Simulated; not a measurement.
We consider GeS (Pnma, No. 62), described by r²SCAN+rVV10 (PAW).

Run with plane-wave cutoff 560 eV, 4×10×8 k mesh (along the axes of the cell as run), Fermi–Dirac smearing 0.01 eV, scalar-relativistic PAW data made under PBE.

Cell (relaxed at this level):

```cif
data_Ge4S4
_chemical_formula_sum 'Ge4 S4'
_space_group_name_H-M_alt 'P 1'
_space_group_IT_number 1
_cell_length_a 10.57713
_cell_length_b 3.60355
_cell_length_c 4.42576
_cell_angle_alpha 90.000
_cell_angle_beta 90.000
_cell_angle_gamma 90.000
loop_
_space_group_symop_operation_xyz
  'x, y, z'
loop_
_atom_site_label
_atom_site_type_symbol
_atom_site_fract_x
_atom_site_fract_y
_atom_site_fract_z
_atom_site_occupancy
Ge1 Ge 0.87550 0.25000 0.37014 1
Ge2 Ge 0.12450 0.75000 0.62986 1
Ge3 Ge 0.62450 0.75000 0.87014 1
Ge4 Ge 0.37550 0.25000 0.12986 1
S1 S 0.65249 0.25000 0.51041 1
S2 S 0.34751 0.75000 0.48959 1
S3 S 0.84751 0.75000 0.01041 1
S4 S 0.15249 0.25000 0.98959 1
```

Q: What does this level give for the band gap?

A: 
* **band gap**: 1.28 eV (on the SCF k mesh)

Measured, for comparison: band gap 1.65 eV (room temperature, no zero-point or thermal correction, our sources range from 1.58 to 1.65; as tabulated in Setten et al. (2017), arXiv:1709.07349).

Spin–orbit coupling is not included.

Static lattice: no zero-point or thermal effects.

The result took about 11 core-minutes (a rough figure).
